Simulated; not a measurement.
# PH3+ (doublet): from Hartree-Fock to the top rungs at distance P1–H2 = 1.559 Å, cc-pVDZ

Aim: climb from Hartree-Fock through coupled cluster and multireference methods for PH3+ (doublet) at one geometry and basis, and see what each rung misses.

Method: cc-pVDZ, core rule «outside noble gas», up to 5 orbitals frozen; program: unnamed code, Gaussian basis.

Plan: UHF; CCSD(T) on ROHF; CCSD(T) on UHF; BCCD(T) on ROHF; CISD as a restricted active space (open shells left free, so some higher excitations enter); CCSDT(Q) on ROHF; CCSDT(Q) on UHF; CCSDTQ on ROHF; CCSDTQ on UHF; CASSCF and MRCISD+Q, 3 electrons in 3 orbitals; CASSCF and NEVPT2, 3 electrons in 3 orbitals; CASSCF and MRCISD+Q, 7 electrons in 7 orbitals; CASSCF and NEVPT2, 7 electrons in 7 orbitals; Full CI.

## Step 1: The system

The geometry derives from a PBE0/def2-TZVP stationary point (not a proven minimum). One bond is set to the value named and the two fragments are kept rigid.

4 atoms, charge 1, spin multiplicity 2.

Atoms are counted from 1 here; the program's logs count them from 0.

Bond lengths: P1–H2 1.559 Å, P1–H3 1.405 Å, P1–H4 1.405 Å. Angles: H2–P1–H3 113.3°, H2–P1–H4 113.3°, H3–P1–H4 113.3°.

In the tables R marks a restricted open-shell determinant and U an unrestricted one; 'valence' is the active space of 7 electrons in 7 orbitals; 'pair' is the active space of 3 electrons in 3 orbitals; energies count from the table's Hartree-Fock row.

## Step 2: UHF

Input file in.yaml:

```yaml
crystal:
  periodic: [false, false, false]
  atoms:
    - {symbol: P, position_ang: [-0.004332, -0.000092, -0.034158]}
    - {symbol: H, position_ang: [1.498422, 0.016058, 0.380512]}
    - {symbol: H, position_ang: [-0.694820, 1.166738, 0.332961]}
    - {symbol: H, position_ang: [-0.670496, -1.179964, 0.336206]}
basis:
  gaussian: {orbitals: cc-pVDZ}
total_charge: 1
magnetization: {spin_polarized: true, initial_magnetization: 1}
hamiltonian: {xc: hf}
output: {orbitals: {seedname: orbitals}}
```

Started as:

```console
$ dft run in.yaml --threads 1 --pin off --events-out ev --progress --plain --max-ram 2816MiB --backend cpu
```

The program printed:

```text
Functional definition: HF
  name "HF"
  cite "Fock, Z. Phys. 61, 126 (1930) doi:10.1007/BF01340294"
  parent pbe
  exchange = exact_x
  correlation = 0
320 factors; integrals over basis functions are off by at most 1.2e-3 eV
mean field evaluation 1: about -9309.6401 eV, gradient 7.3e0 eV
mean field evaluation 2: about -9309.6605 eV, gradient 7.3e0 eV
mean field evaluation 4: about -9310.2495 eV, gradient 6.3e-1 eV
mean field evaluation 8: about -9310.2574 eV, gradient 2.9e-3 eV
mean field -9310.25735910 eV, -342.1456472277 hartree, gradient 2.6e-5 eV, S^2 0.757123; 0 other end points of the search recorded, 0 dependent functions left out
reference -9310.25735910 eV, -342.1456472277 hartree; 9, 8 occupied and 24, 25 virtual orbitals, 320 factors
Total energy: -9310.25735910 eV, -342.1456472277 hartree
```

It took 0.15 s on 1 thread of AMD EPYC 7R13, shared host.

From the report: ⟨S²⟩ of the determinant 0.757 (pure doublet: 0.75).

## Step 3: CCSD(T) on ROHF

in.yaml: that of step 2 with these lines changed.

```diff
@@ -10,4 +10,4 @@
 total_charge: 1
-magnetization: {spin_polarized: true, initial_magnetization: 1}
-hamiltonian: {xc: hf}
-output: {orbitals: {seedname: orbitals}}
+magnetization: {spin_polarized: false, initial_magnetization: 1}
+correlation: {method: ccsd_t, electrons: outside_noble_gas}
+output: {forces: true}
```

Same command.

The program printed, shortened:

```text
Functional definition: HF
  name "HF"
  cite "Fock, Z. Phys. 61, 126 (1930) doi:10.1007/BF01340294"
  parent pbe
[...]
320 factors; integrals over basis functions are off by at most 1.2e-3 eV
[...]
mean field -9310.18996205 eV, -342.1431704318 hartree, gradient 1.2e-6 eV, S^2 0.750000; 0 other end points of the search recorded, 0 dependent functions left out
5 core orbitals not correlated: weight in the atoms' cores, before any rotation towards them, 1.000 or more for the frozen orbitals, at most 0.000 for the correlated occupied ones
reference -9310.18996205 eV, -342.1431704318 hartree; 4, 3 occupied and 24, 25 virtual orbitals, 320 factors
second order -2.88709494 eV of doubles, -0.04218147 eV of singles
cycle   1  -3.46757932 eV  change   -5.4e-1 eV  update   5.2e-2
[...]
cycle  10  -3.67388838 eV  change   -1.2e-6 eV  update   3.2e-6
perturbative correction -0.07696769 eV, -0.0028285105 hartree
[...]
Total energy: -9313.94081812 eV, -342.2810118502 hartree
Atom 0 at    -0.004332    -0.000092    -0.034158 Å, force     2.513126     0.026757     0.512229 eV/Å
Atom 1 at     1.498422     0.016058     0.380512 Å, force    -2.349211    -0.025226    -0.633653 eV/Å
Atom 2 at    -0.694820     1.166738     0.332961 Å, force    -0.083471     0.145212     0.060510 eV/Å
Atom 3 at    -0.670496    -1.179964     0.336206 Å, force    -0.080444    -0.146743     0.060914 eV/Å
Dipole moment:     0.027040     0.000402     0.087836 e Å
```

It took 0.7 s on 1 thread of AMD EPYC 7R13, shared host.

From the report: correlation -3.7509 eV; T1 0.017; largest double amplitude 0.06.

## Step 4: CCSD(T) on UHF

in.yaml: that of step 3 with these lines changed.

```diff
@@ -10,3 +10,3 @@
 total_charge: 1
-magnetization: {spin_polarized: false, initial_magnetization: 1}
+magnetization: {spin_polarized: true, initial_magnetization: 1}
 correlation: {method: ccsd_t, electrons: outside_noble_gas}
```

Launched as before.

The program printed, shortened:

```text
Functional definition: HF
  name "HF"
  cite "Fock, Z. Phys. 61, 126 (1930) doi:10.1007/BF01340294"
  parent pbe
[...]
320 factors; integrals over basis functions are off by at most 1.2e-3 eV
[...]
mean field -9310.25735910 eV, -342.1456472277 hartree, gradient 1.5e-6 eV, S^2 0.757123; 0 other end points of the search recorded, 0 dependent functions left out
5 core orbitals not correlated: weight in the atoms' cores, before any rotation towards them, 1.000 or more for the frozen orbitals, at most 0.000 for the correlated occupied ones
reference -9310.25735910 eV, -342.1456472277 hartree; 4, 3 occupied and 24, 25 virtual orbitals, 320 factors
second order -2.86797860 eV of doubles, -0.00000000 eV of singles
cycle   1  -3.40101848 eV  change   -5.3e-1 eV  update   5.2e-2
[...]
cycle  11  -3.60789534 eV  change   -2.2e-8 eV  update   1.1e-6
perturbative correction -0.07580913 eV, -0.0027859342 hartree
[...]
Total energy: -9313.94106356 eV, -342.2810208699 hartree
Atom 0 at    -0.004332    -0.000092    -0.034158 Å, force     2.513224     0.026759     0.512491 eV/Å
Atom 1 at     1.498422     0.016058     0.380512 Å, force    -2.349488    -0.025229    -0.633757 eV/Å
Atom 2 at    -0.694820     1.166738     0.332961 Å, force    -0.083379     0.145029     0.060431 eV/Å
Atom 3 at    -0.670496    -1.179964     0.336206 Å, force    -0.080357    -0.146559     0.060835 eV/Å
Dipole moment:     0.027038     0.000402     0.087816 e Å
```

Run time: 0.73 s. Hardware: 1 thread of AMD EPYC 7R13, shared host.

From the report: ⟨S²⟩ of the determinant 0.757 (pure doublet: 0.75); correlation -3.6837 eV; T1 0.011; largest double amplitude 0.06.

## Step 5: BCCD(T) on ROHF

in.yaml: that of step 4 with these lines changed.

```diff
@@ -10,4 +10,3 @@
 total_charge: 1
-magnetization: {spin_polarized: true, initial_magnetization: 1}
-correlation: {method: ccsd_t, electrons: outside_noble_gas}
-output: {forces: true}
+magnetization: {spin_polarized: false, initial_magnetization: 1}
+correlation: {method: bccd_t, electrons: outside_noble_gas}
```

The command is unchanged.

The program printed, shortened:

```text
Functional definition: HF
  name "HF"
  cite "Fock, Z. Phys. 61, 126 (1930) doi:10.1007/BF01340294"
  parent pbe
[...]
320 factors; integrals over basis functions are off by at most 1.2e-3 eV
[...]
mean field -9310.18996205 eV, -342.1431704318 hartree, gradient 1.2e-6 eV, S^2 0.750000; 0 other end points of the search recorded, 0 dependent functions left out
5 core orbitals not correlated: weight in the atoms' cores, before any rotation towards them, 1.000 or more for the frozen orbitals, at most 0.000 for the correlated occupied ones
reference -9310.18996205 eV, -342.1431704318 hartree; 4, 3 occupied and 24, 25 virtual orbitals, 320 factors
second order -2.88709494 eV of doubles, -0.04218147 eV of singles
cycle   1  -3.47835157 eV  change   -5.5e-1 eV  update   5.3e-2
[...]
cycle  10  -3.67278735 eV  change   -2.6e-6 eV  update   3.5e-6
perturbative correction -0.07834268 eV, -0.0028790404 hartree
Total energy: -9313.94109208 eV, -342.2810219180 hartree
```

Run time: 0.61 s. Hardware: 1 thread of AMD EPYC 7R13, shared host.

From the report: correlation -3.7511 eV; largest double amplitude 0.06.

## Step 6: CISD as a restricted active space (open shells left free, so some higher excitations enter)

in.yaml: that of step 5 with these lines changed.

```diff
@@ -11,2 +11,2 @@
 magnetization: {spin_polarized: false, initial_magnetization: 1}
-correlation: {method: bccd_t, electrons: outside_noble_gas}
+correlation: {active_space: {ras: {orbitals: [3, 1, 24], electrons: 7, max_holes: 2, max_particles: 2}, fixed_orbitals: true}}
```

Same command.

The program printed:

```text
Functional definition: HF
  name "HF"
  cite "Fock, Z. Phys. 61, 126 (1930) doi:10.1007/BF01340294"
  parent pbe
  exchange = exact_x
  correlation = 0
320 factors; integrals over basis functions are off by at most 1.2e-3 eV
mean field evaluation 1: about -9309.6351 eV, gradient 9.1e0 eV
mean field evaluation 2: about -9309.6545 eV, gradient 9.1e0 eV
mean field evaluation 4: about -9310.1852 eV, gradient 5.9e-1 eV
mean field evaluation 8: about -9310.1900 eV, gradient 2.2e-2 eV
mean field -9310.18996205 eV, -342.1431704318 hartree, gradient 1.2e-6 eV, S^2 0.750000; 0 other end points of the search recorded, 0 dependent functions left out
reference -9310.18996205 eV, -342.1431704318 hartree; 9, 8 occupied and 24, 25 virtual orbitals, 320 factors
state -9313.72320100 eV, -342.2730145684 hartree
Total energy: -9313.72320100 eV, -342.2730145684 hartree
```

It took 0.39 s on 1 thread of AMD EPYC 7R13, shared host.

From the report: 7,101 determinants.

## Step 7: CCSDT(Q) on ROHF

in.yaml: that of step 6 with these lines changed.

```diff
@@ -11,2 +11,2 @@
 magnetization: {spin_polarized: false, initial_magnetization: 1}
-correlation: {active_space: {ras: {orbitals: [3, 1, 24], electrons: 7, max_holes: 2, max_particles: 2}, fixed_orbitals: true}}
+correlation: {method: ccsdt_q, electrons: outside_noble_gas}
```

Same command.

The program printed, shortened:

```text
Functional definition: HF
  name "HF"
  cite "Fock, Z. Phys. 61, 126 (1930) doi:10.1007/BF01340294"
  parent pbe
[...]
603 factors; integrals over basis functions are off by at most 1.3e-7 eV
[...]
mean field -9310.18997460 eV, -342.1431708930 hartree, gradient 1.2e-6 eV, S^2 0.750000; 0 other end points of the search recorded, 0 dependent functions left out
5 core orbitals not correlated: weight in the atoms' cores, before any rotation towards them, 1.000 or more for the frozen orbitals, at most 0.000 for the correlated occupied ones
reference -9310.18997460 eV, -342.1431708930 hartree; 4, 3 occupied and 24, 25 virtual orbitals, 603 factors
second order -2.88712262 eV of doubles, -0.04218158 eV of singles
cycle   1  -3.46757115 eV  change   -5.4e-1 eV  update   5.7e-2
[...]
cycle  14  -3.76966036 eV  change    4.6e-7 eV  update   2.8e-7
perturbative correction -0.00216078 eV, -0.0000794073 hartree
Total energy: -9313.96179574 eV, -342.2817827634 hartree
```

Run time: 3.3 s. Hardware: 1 thread of AMD EPYC 7R13, shared host.

From the report: correlation -3.7718 eV; T1 0.017; largest double amplitude 0.06.

## Step 8: CCSDT(Q) on UHF

in.yaml: that of step 7 with these lines changed.

```diff
@@ -10,3 +10,3 @@
 total_charge: 1
-magnetization: {spin_polarized: false, initial_magnetization: 1}
+magnetization: {spin_polarized: true, initial_magnetization: 1}
 correlation: {method: ccsdt_q, electrons: outside_noble_gas}
```

Same command.

The program printed, shortened:

```text
Functional definition: HF
  name "HF"
  cite "Fock, Z. Phys. 61, 126 (1930) doi:10.1007/BF01340294"
  parent pbe
[...]
603 factors; integrals over basis functions are off by at most 1.3e-7 eV
[...]
mean field -9310.25737189 eV, -342.1456476980 hartree, gradient 1.6e-6 eV, S^2 0.757123; 0 other end points of the search recorded, 0 dependent functions left out
5 core orbitals not correlated: weight in the atoms' cores, before any rotation towards them, 1.000 or more for the frozen orbitals, at most 0.000 for the correlated occupied ones
reference -9310.25737189 eV, -342.1456476980 hartree; 4, 3 occupied and 24, 25 virtual orbitals, 603 factors
second order -2.86800597 eV of doubles, -0.00000000 eV of singles
cycle   1  -3.40101018 eV  change   -5.3e-1 eV  update   5.6e-2
[...]
cycle  14  -3.70257961 eV  change    5.4e-7 eV  update   3.1e-7
perturbative correction -0.00216851 eV, -0.0000796912 hartree
Total energy: -9313.96212001 eV, -342.2817946801 hartree
```

Run time: 3 s. Hardware: 1 thread of AMD EPYC 7R13, shared host.

From the report: ⟨S²⟩ of the determinant 0.757 (pure doublet: 0.75); correlation -3.7047 eV; T1 0.011; largest double amplitude 0.06.

## Step 9: CCSDTQ on ROHF

in.yaml: that of step 8 with these lines changed.

```diff
@@ -10,3 +10,3 @@
 total_charge: 1
-magnetization: {spin_polarized: true, initial_magnetization: 1}
-correlation: {method: ccsdt_q, electrons: outside_noble_gas}
+magnetization: {spin_polarized: false, initial_magnetization: 1}
+correlation: {method: ccsdtq, electrons: outside_noble_gas}
```

Started as:

```console
$ dft run in.yaml --threads 2 --pin off --events-out ev --progress --plain --max-ram 16896MiB --backend cuda --devices 0, --max-vram 18GiB
```

The program printed, shortened:

```text
Functional definition: HF
  name "HF"
  cite "Fock, Z. Phys. 61, 126 (1930) doi:10.1007/BF01340294"
  parent pbe
[...]
603 factors; integrals over basis functions are off by at most 1.3e-7 eV
[...]
mean field -9310.18997460 eV, -342.1431708930 hartree, gradient 1.2e-6 eV, S^2 0.750000; 0 other end points of the search recorded, 0 dependent functions left out
5 core orbitals not correlated: weight in the atoms' cores, before any rotation towards them, 1.000 or more for the frozen orbitals, at most 0.000 for the correlated occupied ones
reference -9310.18997460 eV, -342.1431708930 hartree; 4, 3 occupied and 24, 25 virtual orbitals, 603 factors
second order -2.88712262 eV of doubles, -0.04218158 eV of singles
cycle   1  -3.46757244 eV  change   -5.4e-1 eV  update   5.7e-2
[...]
cycle  15  -3.77223749 eV  change    2.9e-7 eV  update   2.4e-7
Total energy: -9313.96221209 eV, -342.2817980638 hartree
```

Run time: 17 s. Hardware: 1 × H100 (card shared with other runs) with 2 threads of AMD EPYC 7R13, shared host; peak host memory 0.85 GiB.

From the report: correlation -3.7722 eV; T1 0.017; largest double amplitude 0.06.

## Step 10: CCSDTQ on UHF

in.yaml: that of step 9 with these lines changed.

```diff
@@ -10,3 +10,3 @@
 total_charge: 1
-magnetization: {spin_polarized: false, initial_magnetization: 1}
+magnetization: {spin_polarized: true, initial_magnetization: 1}
 correlation: {method: ccsdtq, electrons: outside_noble_gas}
```

Launched as before.

The program printed, shortened:

```text
Functional definition: HF
  name "HF"
  cite "Fock, Z. Phys. 61, 126 (1930) doi:10.1007/BF01340294"
  parent pbe
[...]
603 factors; integrals over basis functions are off by at most 1.3e-7 eV
[...]
mean field -9310.25737189 eV, -342.1456476980 hartree, gradient 1.6e-6 eV, S^2 0.757123; 0 other end points of the search recorded, 0 dependent functions left out
5 core orbitals not correlated: weight in the atoms' cores, before any rotation towards them, 1.000 or more for the frozen orbitals, at most 0.000 for the correlated occupied ones
reference -9310.25737189 eV, -342.1456476980 hartree; 4, 3 occupied and 24, 25 virtual orbitals, 603 factors
second order -2.86800597 eV of doubles, -0.00000000 eV of singles
cycle   1  -3.40101145 eV  change   -5.3e-1 eV  update   5.6e-2
[...]
cycle  15  -3.70510651 eV  change    3.3e-7 eV  update   2.6e-7
Total energy: -9313.96247840 eV, -342.2818078507 hartree
```

Wall time 11 s (1 × H100 (card shared with other runs) with 2 threads of AMD EPYC 7R13, shared host); peak host memory 0.85 GiB.

From the report: ⟨S²⟩ of the determinant 0.757 (pure doublet: 0.75); correlation -3.7051 eV; T1 0.011; largest double amplitude 0.06.

## Step 11: CASSCF and MRCISD+Q, 3 electrons in 3 orbitals

in.yaml: that of step 10 with these lines changed.

```diff
@@ -10,3 +10,3 @@
 total_charge: 1
-magnetization: {spin_polarized: true, initial_magnetization: 1}
-correlation: {method: ccsdtq, electrons: outside_noble_gas}
+magnetization: {spin_polarized: false, initial_magnetization: 1}
+correlation: {method: fic_mrcisd_q, electrons: outside_noble_gas, active_space: {window: {electrons: 3, orbitals: 3}}}
```

Started as:

```console
$ dft run in.yaml --threads 1 --pin off --events-out ev --progress --plain --max-ram 2816MiB --backend cpu
```

The program printed, shortened:

```text
Functional definition: HF
  name "HF"
  cite "Fock, Z. Phys. 61, 126 (1930) doi:10.1007/BF01340294"
  parent pbe
[...]
320 factors; integrals over basis functions are off by at most 1.2e-3 eV
[...]
mean field -9310.18996205 eV, -342.1431704318 hartree, gradient 1.2e-6 eV, S^2 0.750000; 0 other end points of the search recorded, 0 dependent functions left out
reference -9310.18996205 eV, -342.1431704318 hartree; 9, 8 occupied and 24, 25 virtual orbitals, 320 factors
state -9310.68938299 eV, -342.1615238131 hartree
contracted CI cycle   1: correlation 0.00000000 eV, 0.0000000000 hartree, residual 1.35e1 eV
contracted CI cycle   2: correlation -2.98275297 eV, -0.1096141499 hartree, residual 2.28e0 eV
contracted CI cycle   3: correlation -3.08180389 eV, -0.1132542042 hartree, residual 5.95e-1 eV
contracted CI cycle   4: correlation -3.08836089 eV, -0.1134951693 hartree, residual 1.53e-1 eV
contracted CI cycle   5: correlation -3.08877854 eV, -0.1135105176 hartree, residual 4.41e-2 eV
contracted CI cycle   6: correlation -3.08881653 eV, -0.1135119139 hartree, residual 1.46e-2 eV
contracted CI cycle   7: correlation -3.08882067 eV, -0.1135120659 hartree, residual 5.05e-3 eV
contracted CI cycle   8: correlation -3.08882115 eV, -0.1135120836 hartree, residual 1.71e-3 eV
contracted CI cycle   9: correlation -3.08882121 eV, -0.1135120856 hartree, residual 4.97e-4 eV
state -9310.68938299 eV, -342.1615238131 hartree; corrected -9313.96907530 eV, -342.2820502822 hartree
Total energy: -9313.96907530 eV, -342.2820502822 hartree
```

It took 0.46 s on 1 thread of AMD EPYC 7R13, shared host.

From the report: 9 determinants; active occupations 1.97, 1.00, 0.03.

## Step 12: CASSCF and NEVPT2, 3 electrons in 3 orbitals

in.yaml: that of step 11 with these lines changed.

```diff
@@ -11,2 +11,2 @@
 magnetization: {spin_polarized: false, initial_magnetization: 1}
-correlation: {method: fic_mrcisd_q, electrons: outside_noble_gas, active_space: {window: {electrons: 3, orbitals: 3}}}
+correlation: {method: sc_nevpt2, electrons: outside_noble_gas, active_space: {window: {electrons: 3, orbitals: 3}}}
```

Launched as before.

The program printed:

```text
Functional definition: HF
  name "HF"
  cite "Fock, Z. Phys. 61, 126 (1930) doi:10.1007/BF01340294"
  parent pbe
  exchange = exact_x
  correlation = 0
320 factors; integrals over basis functions are off by at most 1.2e-3 eV
mean field evaluation 1: about -9309.6351 eV, gradient 9.1e0 eV
mean field evaluation 2: about -9309.6545 eV, gradient 9.1e0 eV
mean field evaluation 4: about -9310.1852 eV, gradient 5.9e-1 eV
mean field evaluation 8: about -9310.1900 eV, gradient 2.2e-2 eV
mean field -9310.18996205 eV, -342.1431704318 hartree, gradient 1.2e-6 eV, S^2 0.750000; 0 other end points of the search recorded, 0 dependent functions left out
reference -9310.18996205 eV, -342.1431704318 hartree; 9, 8 occupied and 24, 25 virtual orbitals, 320 factors
state -9310.68938299 eV, -342.1615238131 hartree
state -9310.68938299 eV, -342.1615238131 hartree; corrected -9313.16987739 eV, -342.2526803009 hartree
Total energy: -9313.16987739 eV, -342.2526803009 hartree
```

It took 0.28 s on 1 thread of AMD EPYC 7R13, shared host.

From the report: 9 determinants; active occupations 1.97, 1.00, 0.03.

## Step 13: CASSCF and MRCISD+Q, 7 electrons in 7 orbitals

in.yaml: that of step 12 with these lines changed.

```diff
@@ -11,2 +11,2 @@
 magnetization: {spin_polarized: false, initial_magnetization: 1}
-correlation: {method: sc_nevpt2, electrons: outside_noble_gas, active_space: {window: {electrons: 3, orbitals: 3}}}
+correlation: {method: fic_mrcisd_q, electrons: outside_noble_gas, active_space: {window: {electrons: 7, orbitals: 7}, shells: [{species: H, l: s, shell: 1}, {species: P, l: s, shell: 3}, {species: P, l: p, shell: 3}]}}
```

Launched as before.

The program printed, shortened:

```text
Functional definition: HF
  name "HF"
  cite "Fock, Z. Phys. 61, 126 (1930) doi:10.1007/BF01340294"
  parent pbe
[...]
603 factors; integrals over basis functions are off by at most 1.3e-7 eV
[...]
mean field -9310.18997460 eV, -342.1431708930 hartree, gradient 1.2e-6 eV, S^2 0.750000; 0 other end points of the search recorded, 0 dependent functions left out
reference -9310.18997460 eV, -342.1431708930 hartree; 9, 8 occupied and 24, 25 virtual orbitals, 603 factors
state -9311.61700987 eV, -342.1956134719 hartree
contracted CI cycle   1: correlation 0.00000000 eV, 0.0000000000 hartree, residual 1.16e1 eV
contracted CI cycle   2: correlation -2.14894999 eV, -0.0789724555 hartree, residual 2.45e0 eV
contracted CI cycle   3: correlation -2.23720735 eV, -0.0822158535 hartree, residual 4.63e-1 eV
contracted CI cycle   4: correlation -2.24031199 eV, -0.0823299470 hartree, residual 9.68e-2 eV
contracted CI cycle   5: correlation -2.24044318 eV, -0.0823347682 hartree, residual 2.03e-2 eV
contracted CI cycle   6: correlation -2.24044909 eV, -0.0823349854 hartree, residual 4.46e-3 eV
contracted CI cycle   7: correlation -2.24044936 eV, -0.0823349953 hartree, residual 9.13e-4 eV
state -9311.61700987 eV, -342.1956134719 hartree; corrected -9313.95077680 eV, -342.2813778248 hartree
Total energy: -9313.95077680 eV, -342.2813778248 hartree
Checks for a lower state left out: starts, orbital_swaps
```

Run time: 1.4 s. Hardware: 1 thread of AMD EPYC 7R13, shared host.

From the report: 625 determinants; active occupations 1.98, 1.97, 1.96, 1.00, 0.04, 0.02, 0.02.

(Part 1 of 2 ends here.)
